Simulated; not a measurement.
# C₂HSi+ (triplet): one geometry, many settings, part 2 of 2

Gaussian basis; the settings change from run to run.

## (8) CCSD/cc-pVDZ

in.yaml

```yaml
crystal:
  periodic: [false, false, false]
  atoms:
    - {symbol: C, position_ang: [-0.012455, -0.277117, 1.755797]}
    - {symbol: Si, position_ang: [-0.004451, 0.227208, 0.018184]}
    - {symbol: C, position_ang: [0.039031, -0.233056, -1.577710]}
    - {symbol: H, position_ang: [-0.192654, -0.251725, -2.628772]}
basis:
  gaussian: {orbitals: cc-pVDZ}
total_charge: 1
magnetization: {spin_polarized: true, initial_magnetization: 2}
hamiltonian: {xc: {name: B3LYP}}
correlation: {method: ccsd, electrons: all}
accuracy: high
scf: {lower_state_search: off}
```

Run with:

```bash
$ dft run in.yaml --threads 1 --pin off --events-out ev --progress --plain --max-ram 2393MiB
```

The program printed:

```text
Functional definition: B3LYP
  name "B3LYP"
  cite "Stephens, Devlin, Chabalowski & Frisch, J. Phys. Chem. 98, 11623 (1994) doi:10.1021/j100096a001"
  cite "Becke, Phys. Rev. A 38, 3098 (1988) doi:10.1103/PhysRevA.38.3098"
  cite "Lee, Yang & Parr, Phys. Rev. B 37, 785 (1988) doi:10.1103/PhysRevB.37.785"
  cite "Vosko, Wilk & Nusair, Can. J. Phys. 58, 1200 (1980) doi:10.1139/p80-159"
  parameter a0 = 0.2
  parameter ax = 0.72
  parameter ac = 0.81
  exchange = (1 - a0 - ax)*slater_x + ax*b88_x + a0*exact_x
  correlation = (1 - ac)*vwn_rpa_c + ac*lyp_c
these checks for a lower state are left out or cut short: stability, starts, cluster_reference, orbital_swaps, neighbouring_geometries, increment
1051 factors; integrals over basis functions are off by at most 3.6e-9 eV
mean field evaluation 1: about -9924.5951 eV, gradient 6.2e1 eV
mean field evaluation 2: about -9924.7162 eV, gradient 6.2e1 eV
mean field evaluation 4: about -9939.0753 eV, gradient 3.9e1 eV
mean field evaluation 8: about -9949.7018 eV, gradient 2.4e0 eV
mean field evaluation 16: about -9949.8458 eV, gradient 8.6e-2 eV
mean field evaluation 32: about -9949.8604 eV, gradient 1.4e-1 eV
mean field -9949.86083936 eV, -365.6506415885 hartree, gradient 2.0e-8 eV, S^2 2.419823; 0 other end points of the search recorded, 0 dependent functions left out
reference -9921.86585228 eV, -364.6218447891 hartree; 14, 12 occupied and 37, 39 virtual orbitals, 1051 factors
second order -7.77830856 eV of doubles, -0.53797063 eV of singles
cycle   1  -8.23016199 eV  change    9.3e-2 eV  update   1.4e-1
cycle   2  -8.64146047 eV  change   -4.1e-1 eV  update   6.7e-2
cycle   3  -8.80800412 eV  change   -1.7e-1 eV  update   2.9e-2
cycle   4  -8.84063570 eV  change   -3.3e-2 eV  update   1.8e-2
cycle   5  -8.85302583 eV  change   -1.2e-2 eV  update   1.3e-2
cycle   6  -8.85902000 eV  change   -6.0e-3 eV  update   7.9e-3
cycle   7  -8.86224984 eV  change   -3.2e-3 eV  update   4.9e-3
cycle   8  -8.86586763 eV  change   -3.6e-3 eV  update   3.0e-3
cycle   9  -8.86669453 eV  change   -8.3e-4 eV  update   2.1e-3
cycle  10  -8.86653912 eV  change    1.6e-4 eV  update   1.6e-3
cycle  11  -8.86769161 eV  change   -1.2e-3 eV  update   1.2e-3
cycle  12  -8.86727591 eV  change    4.2e-4 eV  update   9.8e-4
cycle  13  -8.86820488 eV  change   -9.3e-4 eV  update   7.9e-4
cycle  14  -8.86811639 eV  change    8.8e-5 eV  update   6.3e-4
cycle  15  -8.86788529 eV  change    2.3e-4 eV  update   4.2e-4
cycle  16  -8.86794773 eV  change   -6.2e-5 eV  update   3.2e-4
cycle  17  -8.86793482 eV  change    1.3e-5 eV  update   2.6e-4
cycle  18  -8.86799013 eV  change   -5.5e-5 eV  update   2.2e-4
cycle  19  -8.86801559 eV  change   -2.5e-5 eV  update   1.9e-4
cycle  20  -8.86794538 eV  change    7.0e-5 eV  update   1.7e-4
cycle  21  -8.86784161 eV  change    1.0e-4 eV  update   1.5e-4
cycle  22  -8.86781981 eV  change    2.2e-5 eV  update   1.2e-4
cycle  23  -8.86775869 eV  change    6.1e-5 eV  update   9.8e-5
cycle  24  -8.86784504 eV  change   -8.6e-5 eV  update   7.1e-5
cycle  25  -8.86785734 eV  change   -1.2e-5 eV  update   4.9e-5
cycle  26  -8.86785992 eV  change   -2.6e-6 eV  update   3.1e-5
cycle  27  -8.86786319 eV  change   -3.3e-6 eV  update   2.5e-5
cycle  28  -8.86786426 eV  change   -1.1e-6 eV  update   1.7e-5
cycle  29  -8.86787052 eV  change   -6.3e-6 eV  update   1.4e-5
cycle  30  -8.86787258 eV  change   -2.1e-6 eV  update   1.0e-5
cycle  31  -8.86787305 eV  change   -4.8e-7 eV  update   7.5e-6
cycle  32  -8.86786887 eV  change    4.2e-6 eV  update   5.1e-6
cycle  33  -8.86786890 eV  change   -3.0e-8 eV  update   4.1e-6
cycle  34  -8.86786798 eV  change    9.2e-7 eV  update   3.1e-6
cycle  35  -8.86787029 eV  change   -2.3e-6 eV  update   2.5e-6
cycle  36  -8.86787056 eV  change   -2.7e-7 eV  update   1.8e-6
cycle  37  -8.86787036 eV  change    2.0e-7 eV  update   1.4e-6
cycle  38  -8.86787001 eV  change    3.5e-7 eV  update   1.1e-6
cycle  39  -8.86786948 eV  change    5.2e-7 eV  update   7.3e-7
cycle  40  -8.86786948 eV  change  -4.2e-10 eV  update   5.1e-7
cycle  41  -8.86786926 eV  change    2.3e-7 eV  update   3.8e-7
cycle  42  -8.86786934 eV  change   -8.2e-8 eV  update   2.9e-7
cycle  43  -8.86786914 eV  change    2.0e-7 eV  update   2.3e-7
cycle  44  -8.86786920 eV  change   -5.6e-8 eV  update   1.9e-7
cycle  45  -8.86786916 eV  change    4.5e-8 eV  update   1.7e-7
cycle  46  -8.86786907 eV  change    8.4e-8 eV  update   1.5e-7
cycle  47  -8.86786915 eV  change   -7.9e-8 eV  update   1.3e-7
cycle  48  -8.86786916 eV  change   -6.9e-9 eV  update   1.1e-7
cycle  49  -8.86786922 eV  change   -5.6e-8 eV  update   9.7e-8
cycle  50  -8.86786919 eV  change    2.6e-8 eV  update   8.8e-8
cycle  51  -8.86786961 eV  change   -4.2e-7 eV  update   2.8e-7
cycle  52  -8.86786948 eV  change    1.4e-7 eV  update   1.7e-7
cycle  53  -8.86786968 eV  change   -2.0e-7 eV  update   1.2e-7
cycle  54  -8.86786971 eV  change   -3.3e-8 eV  update   9.4e-8
cycle  55  -8.86786977 eV  change   -5.6e-8 eV  update   7.7e-8
cycle  56  -8.86786985 eV  change   -8.4e-8 eV  update   6.1e-8
cycle  57  -8.86786986 eV  change   -1.1e-8 eV  update   5.2e-8
cycle  58  -8.86786988 eV  change   -1.7e-8 eV  update   4.4e-8
cycle  59  -8.86786989 eV  change   -1.5e-8 eV  update   3.7e-8
cycle  60  -8.86786989 eV  change    7.6e-9 eV  update   2.9e-8
cycle  61  -8.86786989 eV  change  -6.1e-10 eV  update   2.2e-8
cycle  62  -8.86786988 eV  change    4.8e-9 eV  update   1.7e-8
cycle  63  -8.86786987 eV  change    7.5e-9 eV  update   1.3e-8
cycle  64  -8.86786988 eV  change   -4.5e-9 eV  update   9.6e-9
cycle  65  -8.86786987 eV  change    5.6e-9 eV  update   7.1e-9
cycle  66  -8.86786987 eV  change   3.4e-10 eV  update   5.6e-9
cycle  67  -8.86786987 eV  change  -6.9e-11 eV  update   4.2e-9
cycle  68  -8.86786987 eV  change    1.9e-9 eV  update   3.5e-9
cycle  69  -8.86786987 eV  change  -8.3e-11 eV  update   2.7e-9
Total energy: -9930.73372215 eV, -364.9477329960 hartree
Checks for a lower state left out: stability, starts, cluster_reference, orbital_swaps, neighbouring_geometries, increment
```

Run time: 32 s. Hardware: 1 thread of Arm Neoverse V1, shared host; peak memory 0.31 GiB.

From the report: ⟨S²⟩ of the determinant 2.420 (pure triplet: 2.00); correlation -8.8679 eV; T1 0.012; largest double amplitude 0.14. The orbitals are Kohn-Sham ones, so correlation energy and T1 don't compare with those on Hartree-Fock orbitals.

## (9) HF (ROHF)/def2-SVP

in.yaml

```yaml
crystal:
  periodic: [false, false, false]
  atoms:
    - {symbol: C, position_ang: [-0.012455, -0.277117, 1.755797]}
    - {symbol: Si, position_ang: [-0.004451, 0.227208, 0.018184]}
    - {symbol: C, position_ang: [0.039031, -0.233056, -1.577710]}
    - {symbol: H, position_ang: [-0.192654, -0.251725, -2.628772]}
basis:
  gaussian: {orbitals: def2-SVP}
total_charge: 1
magnetization: {spin_polarized: false, initial_magnetization: 2}
hamiltonian: {xc: hf}
scf: {lower_state_search: full}
output: {orbitals: {seedname: orbitals}}
```

The command is unchanged.

The program printed:

```text
Functional definition: HF
  name "HF"
  cite "Fock, Z. Phys. 61, 126 (1930) doi:10.1007/BF01340294"
  parent pbe
  exchange = exact_x
  correlation = 0
509 factors; integrals over basis functions are off by at most 7.5e-4 eV
mean field evaluation 1: about -9911.1379 eV, gradient 3.4e1 eV
mean field evaluation 2: about -9911.1387 eV, gradient 3.4e1 eV
mean field evaluation 4: about -9916.0814 eV, gradient 1.1e1 eV
mean field evaluation 8: about -9917.2723 eV, gradient 7.6e-1 eV
mean field evaluation 16: about -9917.3747 eV, gradient 2.4e-1 eV
mean field evaluation 32: about -9917.4363 eV, gradient 2.6e-5 eV
mean field evaluation 64: about -9917.3765 eV, gradient 4.5e-1 eV
mean field evaluation 96: about -9916.8126 eV, gradient 1.5e0 eV
mean field evaluation 128: about -9917.4173 eV, gradient 7.9e-1 eV
mean field evaluation 160: about -9916.2892 eV, gradient 6.7e-1 eV
mean field evaluation 192: about -9915.5064 eV, gradient 9.2e0 eV
mean field evaluation 224: about -9917.2101 eV, gradient 9.8e-1 eV
mean field evaluation 256: about -9914.2269 eV, gradient 4.3e0 eV
mean field evaluation 288: about -9913.2788 eV, gradient 1.5e1 eV
mean field evaluation 320: about -9916.8900 eV, gradient 8.2e-1 eV
mean field evaluation 352: about -9916.0848 eV, gradient 1.1e1 eV
mean field evaluation 384: about -9912.5598 eV, gradient 9.0e0 eV
mean field evaluation 416: about -9826.8171 eV, gradient 1.3e2 eV
mean field evaluation 448: about -9916.7669 eV, gradient 2.3e0 eV
mean field evaluation 480: about -9916.5197 eV, gradient 4.5e0 eV
mean field evaluation 512: about -9916.9693 eV, gradient 6.3e-1 eV
mean field -9917.43633667 eV, -364.4590630927 hartree, gradient 5.6e-6 eV, S^2 2.000000; 10 other end points of the search recorded, 0 dependent functions left out
reference -9917.43633667 eV, -364.4590630927 hartree; 14, 12 occupied and 37, 39 virtual orbitals, 509 factors
Total energy: -9917.43633667 eV, -364.4590630927 hartree
```

Run time: 2.6 s. Hardware: 1 thread of Arm Neoverse V1, shared host.

## (10) MP2 on ROHF/6-31G

in.yaml: that of step 9 with these lines changed.

```diff
@@ -8,7 +8,6 @@
 basis:
-  gaussian: {orbitals: def2-SVP}
+  gaussian: {orbitals: 6-31G}
 total_charge: 1
 magnetization: {spin_polarized: false, initial_magnetization: 2}
-hamiltonian: {xc: hf}
-scf: {lower_state_search: full}
-output: {orbitals: {seedname: orbitals}}
+correlation: {method: mp2, electrons: outside_noble_gas}
+output: {forces: true}
```

The command is unchanged.

The program printed:

```text
Functional definition: HF
  name "HF"
  cite "Fock, Z. Phys. 61, 126 (1930) doi:10.1007/BF01340294"
  parent pbe
  exchange = exact_x
  correlation = 0
426 factors; integrals over basis functions are off by at most 2.3e-4 eV
mean field evaluation 1: about -9915.1371 eV, gradient 2.9e1 eV
mean field evaluation 2: about -9915.1418 eV, gradient 2.9e1 eV
mean field evaluation 4: about -9918.9054 eV, gradient 9.1e0 eV
mean field evaluation 8: about -9919.7313 eV, gradient 4.6e-1 eV
mean field evaluation 16: about -9919.7573 eV, gradient 1.5e-1 eV
mean field evaluation 32: about -9919.8018 eV, gradient 5.1e-2 eV
mean field evaluation 64: about -9919.3514 eV, gradient 1.0e-1 eV
mean field evaluation 96: about -9919.0857 eV, gradient 8.4e-1 eV
mean field evaluation 128: about -9919.7344 eV, gradient 2.6e-1 eV
mean field -9919.80228980 eV, -364.5460102666 hartree, gradient 5.0e-6 eV, S^2 2.000000; 13 other end points of the search recorded, 0 dependent functions left out
mean field evaluation 160: about -9920.9809 eV, gradient 2.1e-1 eV
unrestricted determinant -9920.99494656 eV, -364.5898395942 hartree, S^2 3.1920
7 core orbitals not correlated: weight in the atoms' cores, before any rotation towards them, 1.000 or more for the frozen orbitals, at most 0.000 for the correlated occupied ones
reference -9919.80228980 eV, -364.5460102666 hartree; 7, 5 occupied and 19, 21 virtual orbitals, 426 factors
second order -4.56764688 eV of doubles, -0.03392081 eV of singles
the calculation of the forces begins
Total energy: -9924.40385748 eV, -364.7151147600 hartree
Atom 0 at    -0.012455    -0.277117     1.755797 Å, force    -0.013075    -0.900748     3.495058 eV/Å
Atom 1 at    -0.004451     0.227208     0.018184 Å, force    -0.029329     1.461758    -1.086158 eV/Å
Atom 2 at     0.039031    -0.233056    -1.577710 Å, force     0.069389    -0.540440    -2.103778 eV/Å
Atom 3 at    -0.192654    -0.251725    -2.628772 Å, force    -0.026986    -0.020570    -0.305122 eV/Å
Dipole moment:    -0.117537     0.164943    -0.302947 e Å
```

It took 1.6 s on 1 thread of Arm Neoverse V1, shared host.

## (11) All runs side by side

 † marks a result that the program doubts.

```tsv
level	correlated	functions	energy (eV)	time
CASCI(10,6)/STO-3G (lowest root of an average)		20	-9807.3086	0.84 s
NEVPT4(SD)(4,3)/STO-3G †	all	20	-9811.9679	1.2 s
NEVPT4(SD)(4,4)/STO-3G	all	20	-9812.2217	1.1 s
MP2 on UHF/cc-pVDZ	all	51	-9929.4404	4.4 s
HF (UHF)/def2-SVP		51	-9919.3532	4.1 s
CCSD on UHF/6-31G* †	all	51	-9930.4839	10 s
CCSD/cc-pVDZ (on B3LYP orbitals)	all	51	-9930.7337	32 s
HF (ROHF)/def2-SVP		51	-9917.4363	2.6 s
MP2 on ROHF/6-31G	outside noble gas	33	-9924.4039	1.6 s
```

## (12) Summary of results

This closing draws on all 2 parts.

| quantity | value |
| --- | --- |
| runs | 9 |
| quickest | CASCI(10,6)/STO-3G (lowest root of an average), 0.84 s |
| slowest | CCSD/cc-pVDZ (on B3LYP orbitals), 32 s |

Total energies in different bases, with other cores or another treatment of relativity can't be set against each other. CCSD/cc-pVDZ (on B3LYP orbitals) took 38 times as long as CASCI(10,6)/STO-3G (lowest root of an average); the jobs differ in more than the method.
